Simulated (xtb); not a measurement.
xtb input (GFN2-xTB):

```bash
xtb mol.xyz --gfn 2 --ohess tight --chrg 1 --uhf 0
```
mol.xyz:
```
8

C     -0.10820934    -1.47564108     0.02219593
C      0.59191061    -0.35498588    -0.02360273
C      0.02266958     0.94903776     0.03806366
H     -1.21328573    -1.42928862    -0.00328229
H      0.36741653    -2.43734355    -0.03649972
H      1.71348976    -0.40417469    -0.02830604
N     -0.42303929     2.02321123    -0.00430071
H     -0.85018419     2.96095558     0.02379901
```

Output:

```
           -------------------------------------------------
          |                Calculation Setup                |
           -------------------------------------------------

           -------------------------------------------------
          |                 G F N 2 - x T B                 |
           -------------------------------------------------

        Reference                      10.1021/acs.jctc.8b01176
      * Hamiltonian:
        H0-scaling (s, p, d)           1.850000    2.230000    2.230000
        zeta-weighting                 0.500000
      * Dispersion:
        s8                             2.700000
        a1                             0.520000
        a2                             5.000000
        s9                             5.000000
      * Repulsion:
        kExp                           1.500000    1.000000
        rExp                           1.000000
      * Coulomb:
        alpha                          2.000000
        third order                    shell-resolved
        anisotropic                    true
        a3                             3.000000
        a5                             4.000000
        cn-shift                       1.200000
        cn-exp                         4.000000
        max-rad                        5.000000

          ...................................................
          :                      SETUP                      :
          :.................................................:
          :  # basis functions                  20          :
          :  # atomic orbitals                  20          :
          :  # shells                           12          :
          :  # electrons                        20          :
          :  max. iterations                   250          :
          :  Hamiltonian                  GFN2-xTB          :
          :  restarted?                      false          :
          :  GBSA solvation                  false          :
          :  PC potential                    false          :
          :  electronic temp.          300.0000000     K    :
          :  accuracy                    1.0000000          :
          :  -> integral cutoff          0.2500000E+02      :
          :  -> integral neglect         0.1000000E-07      :
          :  -> SCF convergence          0.1000000E-05 Eh   :
          :  -> wf. convergence          0.1000000E-03 e    :
          :  Broyden damping             0.4000000          :
          :  net charge                          1          :
          :  unpaired electrons                  0          :
          ...................................................

 iter      E             dE          RMSdq      gap      omega  full diag
   1    -10.9186402 -0.109186E+02  0.810E+00    4.45       0.0  T
   2    -10.9855642 -0.669240E-01  0.622E+00    3.94       1.0  T
   3    -11.0688234 -0.832591E-01  0.336E+00    3.88       1.0  T
   4    -11.0725157 -0.369232E-02  0.503E-01    3.69       1.0  T
   5    -11.0733211 -0.805385E-03  0.337E-01    3.67       1.0  T
   6    -11.0738836 -0.562519E-03  0.110E-01    3.73       1.0  T
[...]

 * 7 selected distances

     #   Z          #   Z                                           value/Å
     1   6 C        2   6 C                                       1.3408371
     2   6 C        3   6 C                                       1.3745170 (max)
     1   6 C        4   1 H                                       1.0797069
     1   6 C        5   1 H                                       1.0792215
     2   6 C        6   1 H                                       1.0879472
     3   6 C        7   7 N                                       1.1515554
     7   7 N        8   1 H                                       1.0019794 (min)

 * 4 distinct bonds (by element types)

   Z      Z             #   av. dist./Å        max./Å        min./Å
   1 H    6 C           3     1.0822919     1.0879472     1.0792215
   6 C    6 C           2     1.3576771     1.3745170     1.3408371
   1 H    7 N           1     1.0019794     1.0019794     1.0019794
Molecule has the following symmetry elements: (sigma)
It seems to be the Cs point group
   6 C    7 N           1     1.1515554     1.1515554     1.1515554

           -------------------------------------------------
          |               Frequency Printout                |
           -------------------------------------------------
 projected vibrational frequencies (cm⁻¹)
eigval :       -0.00    -0.00    -0.00    -0.00     0.00     0.00
eigval :      185.35   279.65   410.96   475.48   587.37   669.31
eigval :      898.15   921.16   971.99  1052.91  1205.39  1355.36
eigval :     1600.75  2333.11  2996.13  3087.37  3122.45  3504.36
 reduced masses (amu)
   1: 11.33   2: 10.34   3: 11.43   4:  9.52   5: 11.23   6:  9.54   7:  9.98   8:  9.29
   9:  2.28  10:  7.61  11:  5.57  12:  7.38  13:  2.58  14:  6.29  15:  3.11  16:  6.29
  17:  4.81  18:  2.47  19: 11.28  20: 11.95  21:  1.81  22:  1.55  23:  2.14  24:  2.40
 IR intensities (km·mol⁻¹)
   1:  9.57   2:  6.53   3: 14.44   4:  8.61   5: 13.74   6:  3.08   7:  2.22   8:  2.64
   9:188.10  10:109.50  11: 61.01  12:  0.34  13: 15.98  14: 16.92  15: 55.19  16:  2.28
  17:  9.14  18: 46.59  19: 88.38  20:326.17  21: 38.60  22: 25.11  23: 18.92  24:775.08
 Raman intensities (Ä⁴*amu⁻¹)
   1:  0.00   2:  0.00   3:  0.00   4:  0.00   5:  0.00   6:  0.00   7:  0.00   8:  0.00
   9:  0.00  10:  0.00  11:  0.00  12:  0.00  13:  0.00  14:  0.00  15:  0.00  16:  0.00
  17:  0.00  18:  0.00  19:  0.00  20:  0.00  21:  0.00  22:  0.00  23:  0.00  24:  0.00
 output can be read by thermo (or use thermo option).
 writing <g98.out> molden fake output.
 recommended (thermochemical) frequency scaling factor: 1.0
           -------------------------------------------------
          |             Thermodynamic Functions             |
           -------------------------------------------------

cs  symmetry found (for desy threshold:  0.10E+00) used in thermo

          ...................................................
          :                      SETUP                      :
          :.................................................:
          :  # frequencies                          18      :
          :  # imaginary freq.                       0      :
          :  linear?                             false      :
          :  only rotor calc.                    false      :
          :  symmetry                               cs      :
          :  rotational number                       1      :
          :  scaling factor                  1.0000000      :
          :  rotor cutoff                   50.0000000 cm⁻¹ :
          :  imag. cutoff                  -20.0000000 cm⁻¹ :
          :.................................................:

    mode    ω/cm⁻¹     T·S(HO)/kcal·mol⁻¹    T·S(FR)/kcal·mol⁻¹   T·S(vib)
   ------------------------------------------------------------------------
       1    185.35    -0.67795 ( 99.47%)    -0.66807 (  0.53%)    -0.67790
       2    279.65    -0.45791 ( 99.90%)    -0.54634 (  0.10%)    -0.45800
   ------------------------------------------------------------------------

   temp. (K)  partition function   enthalpy   heat capacity  entropy
                                   cal/mol     cal/K/mol   cal/K/mol   J/K/mol
 298.15  VIB   3.41                 1298.111     10.351      6.792
         ROT  0.268E+05              888.752      2.981     23.240
         INT  0.912E+05             2186.863     13.332     30.032
         TR   0.385E+27             1481.254      4.968     37.868
         TOT                        3668.1174    18.3004    67.9000   284.0936

       T/K    H(0)-H(T)+PV         H(T)/Eh          T*S/Eh         G(T)/Eh
   ------------------------------------------------------------------------
    298.15    0.584552E-02    0.642970E-01    0.322615E-01    0.320356E-01
   ------------------------------------------------------------------------

         :::::::::::::::::::::::::::::::::::::::::::::::::::::
         ::                  THERMODYNAMIC                  ::
         :::::::::::::::::::::::::::::::::::::::::::::::::::::
         :: total free energy         -10.816737851940 Eh   ::
Note: The following floating-point exceptions are signalling: IEEE_UNDERFLOW_FLAG IEEE_DENORMAL
normal termination of xtb
         ::.................................................::
         :: total energy              -10.848773408663 Eh   ::
         :: zero point energy           0.058451521552 Eh   ::
         :: G(RRHO) w/o ZPVE           -0.026415964829 Eh   ::
         :: G(RRHO) contrib.            0.032035556723 Eh   ::
         :::::::::::::::::::::::::::::::::::::::::::::::::::::

optimized geometry written to: xtbopt.xyz

           -------------------------------------------------
          | TOTAL ENERGY              -10.848773408663 Eh   |
          | TOTAL ENTHALPY            -10.784476369996 Eh   |
          | TOTAL FREE ENERGY         -10.816737851940 Eh   |
          | GRADIENT NORM               0.000198100448 Eh/α |
          | HOMO-LUMO GAP               3.815707670519 eV   |
           -------------------------------------------------

------------------------------------------------------------------------
------------------------------------------------------------------------
 total:
 SCF:
 ANC optimizer:
 analytical hessian:
```
